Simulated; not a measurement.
# BHO (singlet): the correlation ladder at distance B1–H3 = 1.444 Å, 6-31G, part 2 of 2

Gaussian basis; 6-31G, core rule «outside noble gas», up to 2 orbitals frozen. Earlier steps stand in the parts before.

## Step 9: CASSCF and MRCISD+Q, 2 electrons in 2 orbitals

Contents of in.yaml:

```yaml
crystal:
  periodic: [false, false, false]
  atoms:
    - {symbol: B, position_ang: [0.000000, 0.000000, -0.082013]}
    - {symbol: O, position_ang: [0.000000, 0.000000, -1.279974]}
    - {symbol: H, position_ang: [0.000000, 0.000000, 1.361987]}
basis:
  gaussian: {orbitals: 6-31G}
correlation: {method: fic_mrcisd_q, electrons: outside_noble_gas, active_space: {window: {electrons: 2, orbitals: 2}}}
```

Launch:

```
$ dft run in.yaml --threads 1 --pin off --events-out ev --progress --plain --max-ram 2393MiB
```

The log of the run:

```text
Functional definition: HF
  name "HF"
  cite "Fock, Z. Phys. 61, 126 (1930) doi:10.1007/BF01340294"
  parent pbe
  exchange = exact_x
  correlation = 0
233 factors; integrals over basis functions are off by at most 2.2e-4 eV
mean field evaluation 1: about -2719.7242 eV, gradient 4.1e1 eV
mean field evaluation 2: about -2719.7287 eV, gradient 4.1e1 eV
mean field evaluation 4: about -2723.5148 eV, gradient 2.1e0 eV
mean field evaluation 8: about -2723.5447 eV, gradient 1.3e-4 eV
mean field -2723.54469839 eV, -100.0884215808 hartree, gradient 1.7e-6 eV, S^2 0.000000; 0 other end points of the search recorded, 0 dependent functions left out
reference -2723.54469839 eV, -100.0884215808 hartree; 7, 7 occupied and 13, 13 virtual orbitals, 233 factors
state -2724.17637943 eV, -100.1116354311 hartree
contracted CI cycle   1: correlation 0.00000000 eV, 0.0000000000 hartree, residual 1.92e1 eV
contracted CI cycle   2: correlation -4.19254489 eV, -0.1540731829 hartree, residual 4.25e0 eV
contracted CI cycle   3: correlation -4.51988979 eV, -0.1661028861 hartree, residual 1.36e0 eV
contracted CI cycle   4: correlation -4.55112732 eV, -0.1672508441 hartree, residual 3.89e-1 eV
contracted CI cycle   5: correlation -4.55383707 eV, -0.1673504257 hartree, residual 1.35e-1 eV
contracted CI cycle   6: correlation -4.55415249 eV, -0.1673620171 hartree, residual 4.79e-2 eV
contracted CI cycle   7: correlation -4.55419436 eV, -0.1673635557 hartree, residual 1.62e-2 eV
contracted CI cycle   8: correlation -4.55419945 eV, -0.1673637430 hartree, residual 6.62e-3 eV
contracted CI cycle   9: correlation -4.55420030 eV, -0.1673637742 hartree, residual 2.66e-3 eV
contracted CI cycle  10: correlation -4.55420043 eV, -0.1673637789 hartree, residual 7.59e-4 eV
state -2724.17637943 eV, -100.1116354311 hartree; corrected -2729.09207329 eV, -100.2922838483 hartree
Total energy: -2729.09207329 eV, -100.2922838483 hartree
```

It took 0.33 s on 1 thread of Arm Neoverse V1, shared host.

From the report: 4 determinants; active occupations 1.96, 0.04.

## Step 10: CASSCF and NEVPT2, 2 electrons in 2 orbitals

in.yaml: that of step 9 with these lines changed.

```diff
@@ -8,2 +8,2 @@
   gaussian: {orbitals: 6-31G}
-correlation: {method: fic_mrcisd_q, electrons: outside_noble_gas, active_space: {window: {electrons: 2, orbitals: 2}}}
+correlation: {method: sc_nevpt2, electrons: outside_noble_gas, active_space: {window: {electrons: 2, orbitals: 2}}}
```

The command is unchanged.

The log of the run:

```text
Functional definition: HF
  name "HF"
  cite "Fock, Z. Phys. 61, 126 (1930) doi:10.1007/BF01340294"
  parent pbe
  exchange = exact_x
  correlation = 0
233 factors; integrals over basis functions are off by at most 2.2e-4 eV
mean field evaluation 1: about -2719.7242 eV, gradient 4.1e1 eV
mean field evaluation 2: about -2719.7287 eV, gradient 4.1e1 eV
mean field evaluation 4: about -2723.5148 eV, gradient 2.1e0 eV
mean field evaluation 8: about -2723.5447 eV, gradient 1.3e-4 eV
mean field -2723.54469839 eV, -100.0884215808 hartree, gradient 1.7e-6 eV, S^2 0.000000; 0 other end points of the search recorded, 0 dependent functions left out
reference -2723.54469839 eV, -100.0884215808 hartree; 7, 7 occupied and 13, 13 virtual orbitals, 233 factors
state -2724.17637943 eV, -100.1116354311 hartree
state -2724.17637943 eV, -100.1116354311 hartree; corrected -2728.89071271 eV, -100.2848839837 hartree
Total energy: -2728.89071271 eV, -100.2848839837 hartree
```

Run time: 0.18 s. Hardware: 1 thread of Arm Neoverse V1, shared host.

From the report: 4 determinants; active occupations 1.96, 0.04.

## Step 11: CASSCF and MRCISD+Q, 10 electrons in 9 orbitals

in.yaml: that of step 10 with these lines changed.

```diff
@@ -8,2 +8,2 @@
   gaussian: {orbitals: 6-31G}
-correlation: {method: sc_nevpt2, electrons: outside_noble_gas, active_space: {window: {electrons: 2, orbitals: 2}}}
+correlation: {method: fic_mrcisd_q, electrons: outside_noble_gas, active_space: {window: {electrons: 10, orbitals: 9}, shells: [{species: B, l: s, shell: 2}, {species: B, l: p, shell: 2}, {species: H, l: s, shell: 1}, {species: O, l: s, shell: 2}, {species: O, l: p, shell: 2}]}}
```

Launched as before.

The log of the run:

```text
Functional definition: HF
  name "HF"
  cite "Fock, Z. Phys. 61, 126 (1930) doi:10.1007/BF01340294"
  parent pbe
  exchange = exact_x
  correlation = 0
386 factors; integrals over basis functions are off by at most 1.4e-7 eV
mean field evaluation 1: about -2719.7242 eV, gradient 4.1e1 eV
mean field evaluation 2: about -2719.7287 eV, gradient 4.1e1 eV
mean field evaluation 4: about -2723.5150 eV, gradient 2.1e0 eV
mean field evaluation 8: about -2723.5448 eV, gradient 1.3e-4 eV
mean field -2723.54481072 eV, -100.0884257091 hartree, gradient 1.7e-6 eV, S^2 0.000000; 0 other end points of the search recorded, 0 dependent functions left out
reference -2723.54481072 eV, -100.0884257091 hartree; 7, 7 occupied and 13, 13 virtual orbitals, 386 factors
state -2727.54083213 eV, -100.2352767873 hartree
contracted CI cycle   1: correlation 0.00000000 eV, 0.0000000000 hartree, residual 1.16e1 eV
contracted CI cycle   2: correlation -1.52043643 eV, -0.0558750082 hartree, residual 2.52e0 eV
contracted CI cycle   3: correlation -1.59511583 eV, -0.0586194257 hartree, residual 5.99e-1 eV
contracted CI cycle   4: correlation -1.59926279 eV, -0.0587718236 hartree, residual 1.38e-1 eV
contracted CI cycle   5: correlation -1.59947866 eV, -0.0587797566 hartree, residual 3.43e-2 eV
contracted CI cycle   6: correlation -1.59949118 eV, -0.0587802166 hartree, residual 9.15e-3 eV
contracted CI cycle   7: correlation -1.59949209 eV, -0.0587802501 hartree, residual 2.02e-3 eV
contracted CI cycle   8: correlation -1.59949214 eV, -0.0587802519 hartree, residual 5.12e-4 eV
state -2727.54083213 eV, -100.2352767873 hartree; corrected -2729.17639387 eV, -100.2953825727 hartree
Total energy: -2729.17639387 eV, -100.2953825727 hartree
Checks for a lower state left out: starts, orbital_swaps
```

Run time: 4.3 s. Hardware: 1 thread of Arm Neoverse V1, shared host; peak memory 0.31 GiB.

From the report: 4,076 determinants; active occupations 2.00, 1.98, 1.96, 1.95, 1.95, 0.05, 0.05, 0.05, 0.02.

## Step 12: CASSCF and NEVPT2, 10 electrons in 9 orbitals

Contents of in.yaml:

```yaml
crystal:
  periodic: [false, false, false]
  atoms:
    - {symbol: B, position_ang: [0.000000, 0.000000, -0.082013]}
    - {symbol: O, position_ang: [0.000000, 0.000000, -1.279974]}
    - {symbol: H, position_ang: [0.000000, 0.000000, 1.361987]}
basis:
  gaussian: {orbitals: 6-31G}
correlation: {method: sc_nevpt2, electrons: outside_noble_gas, active_space: {window: {electrons: 10, orbitals: 9}, shells: [{species: B, l: s, shell: 2}, {species: B, l: p, shell: 2}, {species: H, l: s, shell: 1}, {species: O, l: s, shell: 2}, {species: O, l: p, shell: 2}]}}
```

Launched as before.

The log of the run:

```text
Functional definition: HF
  name "HF"
  cite "Fock, Z. Phys. 61, 126 (1930) doi:10.1007/BF01340294"
  parent pbe
  exchange = exact_x
  correlation = 0
386 factors; integrals over basis functions are off by at most 1.4e-7 eV
mean field evaluation 1: about -2719.7242 eV, gradient 4.1e1 eV
mean field evaluation 2: about -2719.7287 eV, gradient 4.1e1 eV
mean field evaluation 4: about -2723.5150 eV, gradient 2.1e0 eV
mean field evaluation 8: about -2723.5448 eV, gradient 1.3e-4 eV
mean field -2723.54481072 eV, -100.0884257091 hartree, gradient 1.7e-6 eV, S^2 0.000000; 0 other end points of the search recorded, 0 dependent functions left out
reference -2723.54481072 eV, -100.0884257091 hartree; 7, 7 occupied and 13, 13 virtual orbitals, 386 factors
state -2727.54083213 eV, -100.2352767873 hartree
state -2727.54083213 eV, -100.2352767873 hartree; corrected -2728.80713089 eV, -100.2818124084 hartree
Total energy: -2728.80713089 eV, -100.2818124084 hartree
Checks for a lower state left out: starts, orbital_swaps
```

Wall time 3 s (1 thread of Arm Neoverse V1, shared host).

From the report: 4,076 determinants; active occupations 2.00, 1.98, 1.96, 1.95, 1.95, 0.05, 0.05, 0.05, 0.02.

## Step 13: Full CI

Contents of in.yaml:

```yaml
crystal:
  periodic: [false, false, false]
  atoms:
    - {symbol: B, position_ang: [0.000000, 0.000000, -0.082013]}
    - {symbol: O, position_ang: [0.000000, 0.000000, -1.279974]}
    - {symbol: H, position_ang: [0.000000, 0.000000, 1.361987]}
basis:
  gaussian: {orbitals: 6-31G}
correlation: {method: fci, electrons: outside_noble_gas}
```

The command is unchanged.

The log of the run:

```text
Functional definition: HF
  name "HF"
  cite "Fock, Z. Phys. 61, 126 (1930) doi:10.1007/BF01340294"
  parent pbe
  exchange = exact_x
  correlation = 0
386 factors; integrals over basis functions are off by at most 1.4e-7 eV
mean field evaluation 1: about -2719.7242 eV, gradient 4.1e1 eV
mean field evaluation 2: about -2719.7287 eV, gradient 4.1e1 eV
mean field evaluation 4: about -2723.5150 eV, gradient 2.1e0 eV
mean field evaluation 8: about -2723.5448 eV, gradient 1.3e-4 eV
mean field -2723.54481072 eV, -100.0884257091 hartree, gradient 1.7e-6 eV, S^2 0.000000; 0 other end points of the search recorded, 0 dependent functions left out
2 core orbitals not correlated: weight in the atoms' cores, before any rotation towards them, 1.000 or more for the frozen orbitals, at most 0.000 for the correlated occupied ones
reference -2723.54481072 eV, -100.0884257091 hartree; 5, 5 occupied and 13, 13 virtual orbitals, 386 factors
state -2729.20232147 eV, -100.2963353944 hartree
Total energy: -2729.20232147 eV, -100.2963353944 hartree
```

It took 1.7 min on 1 thread of Arm Neoverse V1, shared host; peak memory 1.2 GiB.

From the report: 18,367,552 determinants, symmetry A1.

## Step 14: Natural occupations

Natural occupations of the FCI state about the gap (report; correlated orbitals 1 to 10): 1.987, 1.972, 1.949, 1.939, 1.939, 0.056, 0.056, 0.049, 0.018, 0.013. The count of effectively unpaired electrons, Σ n²(2 − n)², is 0.08; a single determinant of this spin has 0.

## Step 15: The ladder

The yardstick is full CI for this spin, exact in this basis with these frozen cores. Rows without a time come out of other runs: HF, MP2 and CCSD of CCSD(T), CCSDT of CCSDT(Q), CASSCF and MRCISD of the multireference runs. The times of RCCSD(T) include forces.

Differences are taken before rounding.

```csv
method,energy from the lowest RHF (kcal/mol),from FCI (kcal/mol),time
RHF,0.00,+130.47,
RMP2,-123.19,+7.28,
CISD,-117.13,+13.33,0.45 s
RCCSD,-125.38,+5.08,
RCCSD(T),-129.76,+0.71,0.24 s
BCCD(T),-129.85,+0.62,0.21 s
RCCSDT,-130.15,+0.32,
CISDTQ,-129.62,+0.85,2.4 s
RCCSDT(Q),-130.56,-0.09,0.69 s
RCCSDTQ,-130.47,0.00,7 s
CASSCF pair,-14.57,+115.90,
NEVPT2 pair,-123.28,+7.19,0.18 s
MRCISD pair,-119.59,+10.88,
MRCISD+Q pair,-127.93,+2.54,0.33 s
CASSCF valence,-92.15,+38.31,
NEVPT2 valence,-121.35,+9.11,3 s
MRCISD valence,-129.04,+1.43,
MRCISD+Q valence,-129.87,+0.60,4.3 s
FCI,-130.47,0,1.7 min
```

Among the levels timed on like hardware and quicker than the yardstick, those that no quicker one beats, quickest first: NEVPT2 pair (0.18 s, +7.19 kcal/mol); BCCD(T) (0.21 s, +0.62 kcal/mol); RCCSDT(Q) (0.69 s, -0.09 kcal/mol); RCCSDTQ (7 s, 0.00 kcal/mol). Runs this short are mostly start-up, so their order is noise.

## Step 16: Results

What follows sums up all 2 parts.

```
                         quantity                                                                    value
         FCI below the RHF energy                                                               -5.6576 eV
                    RMP2 from FCI                                                           +7.28 kcal/mol
                   RCCSD from FCI                                                           +5.08 kcal/mol
                RCCSD(T) from FCI                                                           +0.71 kcal/mol
               RCCSDT(Q) from FCI                                                           -0.09 kcal/mol
             NEVPT2 pair from FCI                                                           +7.19 kcal/mol
           MRCISD+Q pair from FCI                                                           +2.54 kcal/mol
          NEVPT2 valence from FCI                                                           +9.11 kcal/mol
levels within 1 kcal/mol (43 meV)  RCCSD(T), BCCD(T), RCCSDT, CISDTQ, RCCSDT(Q), RCCSDTQ, MRCISD+Q valence
                    T1 diagnostic                                                                    0.024
   effectively unpaired electrons                                                                     0.08
```

**Reading.** RCCSD(T) misses by +0.71 kcal/mol, 0.5 % of the correlation energy. RCCSDT(Q) falls below full CI, which methods that aren't variational can do. One determinant dominates. Of the multireference levels listed MRCISD+Q valence comes nearest in total energy (+0.60 kcal/mol), which doesn't show that its space is the better one. These misses are within one basis, not against nature.
